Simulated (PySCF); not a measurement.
**C2H4 (ethylene): CISD/STO-3G**

What is the vertical ionisation energy of C2H4 (ethylene) at CISD/STO-3G? Input form: a Python script.

The results are computed with PySCF 2.14.0.

4 further runs of the same task are left out: 4 set aside as unsound or not needed.

**What was measured.**

From NIST CCCBDB, for the gas: vertical ionisation energy 10.68 eV.

How close the calculation comes is told below.

## 1. The system as given

The species is C2H4 (6 atoms), meant as a singlet with charge 0. As SMILES, `C=C`. The shape is that of a PBE0-D4/def2-TZVP optimisation.

Bond lengths: C1–C2 1.323 Å, C1–H3 1.085 Å, C1–H4 1.085 Å, C2–H5 1.085 Å, C2–H6 1.085 Å. Angles: C1–C2–H5 121.7°, C1–C2–H6 121.7°, C2–C1–H3 121.7°, C2–C1–H4 121.7°, H5–C2–H6 116.7°, H3–C1–H4 116.7°.

## 2. A single-point energy at CISD/STO-3G

Input file input.xyz:

```xyz
6
C2H4
C     -0.087440    -0.639940    -0.142820
C      0.087490     0.639940     0.142810
H      0.031980    -1.412740     0.608940
H     -0.357440    -0.969100    -1.140500
H     -0.032090     1.412740    -0.608910
H      0.357510     0.969090     1.140480
```

Input file run.py:

```python
from pyscf import gto, ci

mol = gto.Mole()
mol.atom = 'input.xyz'
mol.verbose = 4
mol.charge = 0
mol.basis = 'sto-3g'
mol.max_memory = 1860
mol.build()

mf = mol.RHF()
mf.conv_tol = 1e-10
mf.kernel()
if not mf.converged:
    mf = mf.newton().run(mf.mo_coeff, mf.mo_occ)

cisd = ci.CISD(mf, frozen=2)
cisd.kernel()
e_tot = cisd.e_tot
print('E = %.10f Eh' % e_tot)
```

Started as:

```console
$ OMP_NUM_THREADS=1 python run.py
```

Standard output:

```text
PySCF version 2.14.0

[INPUT] num. atoms = 6
[INPUT] num. electrons = 16
[INPUT] charge = 0
[INPUT] spin (= nelec alpha-beta = 2S) = 0
[INPUT] symmetry False subgroup None
[INPUT] Mole.unit = angstrom
[INPUT] Symbol           X                Y                Z      unit          X                Y                Z       unit  Magmom
[INPUT]  1 C     -0.087440000000  -0.639940000000  -0.142820000000 AA   -0.165237652332  -1.209311336154  -0.269890685110 Bohr   0.0
[INPUT]  2 C      0.087490000000   0.639940000000   0.142810000000 AA    0.165332138638   1.209311336154   0.269871787849 Bohr   0.0
[INPUT]  3 H      0.031980000000  -1.412740000000   0.608940000000 AA    0.060433441464  -2.669691685218   1.150729826293 Bohr   0.0
[INPUT]  4 H     -0.357440000000  -0.969100000000  -1.140500000000 AA   -0.675463705965  -1.831333587316  -2.155232645066 Bohr   0.0
[INPUT]  5 H     -0.032090000000   1.412740000000  -0.608910000000 AA   -0.060641311337   2.669691685218  -1.150673134509 Bohr   0.0
[INPUT]  6 H      0.357510000000   0.969090000000   1.140480000000 AA    0.675595986793   1.831314690055   2.155194850544 Bohr   0.0

nuclear repulsion = 33.4864174548247
number of shells = 10
number of NR pGTOs = 42
number of NR cGTOs = 14
basis = sto-3g
ecp = {}

******** <class 'pyscf.scf.hf.RHF'> ********
method = RHF
initial guess = minao
damping factor = 0
level_shift factor = 0
DIIS = <class 'pyscf.scf.diis.CDIIS'>
diis_start_cycle = 1
diis_space = 8
diis_damp = 0
SCF conv_tol = 1e-10
SCF conv_tol_grad = None
SCF max_cycles = 50
direct_scf = True
direct_scf_tol = 1e-13
Set gradient conv threshold to 1e-05
Initial guess from minao.
init E= -77.2214967154474
  HOMO = -0.208018547764634  LUMO = 0.193309018241569  gap/eV = 10.92068
cycle= 1 E= -77.0634969519801  delta_E= 0.158  |g|= 0.155  |ddm|=  2.8
  HOMO = -0.322545737557595  LUMO = 0.328395864744146  gap/eV = 17.71302
cycle= 2 E= -77.0728548345549  delta_E= -0.00936  |g|= 0.0365  |ddm|= 0.267
  HOMO = -0.332134292397272  LUMO = 0.31960025680864  gap/eV = 17.73460
cycle= 3 E= -77.0734348906753  delta_E= -0.00058  |g|= 0.00206  |ddm|= 0.0771
  HOMO = -0.328982069412685  LUMO = 0.322763103283575  gap/eV = 17.73489
cycle= 4 E= -77.0734365553467  delta_E= -1.66e-06  |g|= 0.000226  |ddm|= 0.00385
  HOMO = -0.329005060999852  LUMO = 0.322724375029356  gap/eV = 17.73446
cycle= 5 E= -77.0734365787554  delta_E= -2.34e-08  |g|= 1.22e-05  |ddm|= 0.000427
  HOMO = -0.329004931323746  LUMO = 0.322725231969969  gap/eV = 17.73448
cycle= 6 E= -77.0734365788279  delta_E= -7.24e-11  |g|= 1.7e-06  |ddm|= 2.45e-05
  HOMO = -0.32900491886606  LUMO = 0.322725306793332  gap/eV = 17.73448
Extra cycle  E= -77.073436578829  delta_E= -1.15e-12  |g|= 4.39e-07  |ddm|= 2.64e-06
converged SCF energy = -77.073436578829

******** <class 'pyscf.ci.cisd.RCISD'> ********
CISD nocc = 6, nmo = 12
frozen orbitals 2
max_cycle = 50
direct = 0
conv_tol = 1e-09
max_cycle = 50
max_space = 12
lindep = 0
nroots = 1
Init t2, MP2 energy = -0.120767989682193
RCISD converged
E(RCISD) = -77.22149848527312  E_corr = -0.1480619064441195
E = -77.2214984853 Eh
```

It took 0.78 s on 1 thread of Arm Neoverse V1, shared host; peak memory 0.12 GiB.

## 3. The doublet cation, same level

Input file job.py:

```python
from pyscf import gto, ci

molecule = gto.M(
    atom='''
C     -0.165238    -1.209311    -0.269891
C      0.165332     1.209311     0.269872
H      0.060433    -2.669692     1.150730
H     -0.675464    -1.831334    -2.155233
H     -0.060641     2.669692    -1.150673
H      0.675596     1.831315     2.155195
''',
    spin=1,
    verbose=4,
    unit='bohr',
    charge=1,
    basis='sto-3g',
    max_memory=1860,
)

calc0 = molecule.UHF()
calc0.conv_tol = 1e-10
calc0.kernel()
if not calc0.converged:
    calc0 = calc0.newton().run(calc0.mo_coeff, calc0.mo_occ)

cisd = ci.CISD(calc0, frozen=2)
cisd.kernel()
etot = cisd.e_tot
print('E(%s) = %.9f' % ('CISD', etot))
```

Started as:

```console
$ OMP_NUM_THREADS=1 python job.py
```

Standard output:

```text
PySCF version 2.14.0

[INPUT] num. atoms = 6
[INPUT] num. electrons = 15
[INPUT] charge = 1
[INPUT] spin (= nelec alpha-beta = 2S) = 1
[INPUT] symmetry False subgroup None
[INPUT] Mole.unit = bohr
[INPUT] Symbol           X                Y                Z      unit          X                Y                Z       unit  Magmom
[INPUT]  1 C     -0.087440183978  -0.639939822115  -0.142820166632 AA   -0.165238000000  -1.209311000000  -0.269891000000 Bohr   0.0
[INPUT]  2 C      0.087489926636   0.639939822115   0.142810112265 AA    0.165332000000   1.209311000000   0.269872000000 Bohr   0.0
[INPUT]  3 H      0.031979766388  -1.412740166575   0.608940091922 AA    0.060433000000  -2.669692000000   1.150730000000 Bohr   0.0
[INPUT]  4 H     -0.357440155597  -0.969100218383  -1.140500187823 AA   -0.675464000000  -1.831334000000  -2.155233000000 Bohr   0.0
[INPUT]  5 H     -0.032089835247   1.412740166575  -0.608909928821 AA   -0.060641000000   2.669692000000  -1.150673000000 Bohr   0.0
[INPUT]  6 H      0.357510006989   0.969090164016   1.140480079089 AA    0.675596000000   1.831315000000   2.155195000000 Bohr   0.0

nuclear repulsion = 33.4864175825152
number of shells = 10
number of NR pGTOs = 42
number of NR cGTOs = 14
basis = sto-3g
ecp = {}

******** <class 'pyscf.scf.uhf.UHF'> ********
method = UHF
initial guess = minao
damping factor = 0
level_shift factor = 0
DIIS = <class 'pyscf.scf.diis.CDIIS'>
diis_start_cycle = 1
diis_space = 8
diis_damp = 0
SCF conv_tol = 1e-10
SCF conv_tol_grad = None
SCF max_cycles = 50
direct_scf = True
direct_scf_tol = 1e-13
number electrons alpha = 8  beta = 7
Set gradient conv threshold to 1e-05
init E= -77.2214965330926
[... the frontier-level lines of each cycle are left out ...]

cycle= 1 E= -76.740951135148  delta_E= 0.481  |g|= 0.228  |ddm|= 1.96
cycle= 2 E= -76.7812310529708  delta_E= -0.0403  |g|= 0.0362  |ddm|= 0.366
cycle= 3 E= -76.7822635670068  delta_E= -0.00103  |g|= 0.0111  |ddm|= 0.0609
cycle= 4 E= -76.7824096325717  delta_E= -0.000146  |g|= 0.00399  |ddm|= 0.0244
cycle= 5 E= -76.7824396568927  delta_E= -3e-05  |g|= 0.000659  |ddm|= 0.0139
cycle= 6 E= -76.7824404658399  delta_E= -8.09e-07  |g|= 2.78e-05  |ddm|= 0.00261
cycle= 7 E= -76.7824404666426  delta_E= -8.03e-10  |g|= 1.32e-06  |ddm|= 5.94e-05
cycle= 8 E= -76.7824404666445  delta_E= -1.93e-12  |g|= 3.54e-07  |ddm|= 2.47e-06
Extra cycle  E= -76.7824404666449  delta_E= -3.41e-13  |g|= 2.28e-07  |ddm|= 6.24e-07
converged SCF energy = -76.7824404666449  <S^2> = 0.7539983  2S+1 = 2.0039943

******** <class 'pyscf.ci.ucisd.UCISD'> ********
CISD nocc = (np.int64(6), np.int64(5)), nmo = (12, 12)
frozen orbitals 2
max_cycle = 50
direct = 0
conv_tol = 1e-09
max_cycle = 50
max_space = 12
lindep = 0
nroots = 1
Init t2, MP2 energy = -0.0825700470256221
UCISD converged
E(UCISD) = -76.88964135228072  E_corr = -0.1072008856358556
E(CISD) = -76.889641352
```

Wall time 0.85 s (1 thread of Arm Neoverse V1, shared host); peak memory 0.12 GiB.

## 4. Outcome

At CISD/STO-3G, 2 core orbitals frozen:

| quantity | value |
| --- | --- |
| singlet C2H4: total energy | -77.22150 Eh |
| singlet C2H4: dipole moment (Hartree–Fock density) | 0.00 D |
| singlet C2H4: HOMO energy (Hartree–Fock orbitals) | -8.95 eV |
| singlet C2H4: LUMO energy (Hartree–Fock orbitals) | 8.78 eV |
| singlet C2H4: HOMO–LUMO gap (Hartree–Fock orbitals) | 17.73 eV |
| singlet C2H4: correlation energy (2 core orbitals frozen) | -148.1 mEh |
| doublet cation: total energy | -76.88964 Eh |
| doublet cation: HOMO energy (Hartree–Fock orbitals) (highest over α and β) | -20.89 eV |
| doublet cation: LUMO energy (Hartree–Fock orbitals) (lowest over α and β) | -6.88 eV |
| doublet cation: correlation energy (2 core orbitals frozen) | -107.2 mEh |
| doublet cation: ⟨S²⟩ of the reference determinant | 0.754 |
| vertical ionisation energy (to the doublet cation) | 9.030 eV |

What this shows: Removing an electron at fixed nuclei costs 9.03 eV (208 kcal/mol). The measured vertical value is 10.68 eV (NIST CCCBDB): this level is 1.65 eV (15 %) too low. In a minimal basis such a difference can be off by several eV, whatever the method. Mulliken charges (doublet cation) of the mean-field density run from +0.08 on C1 to +0.21 on H3.
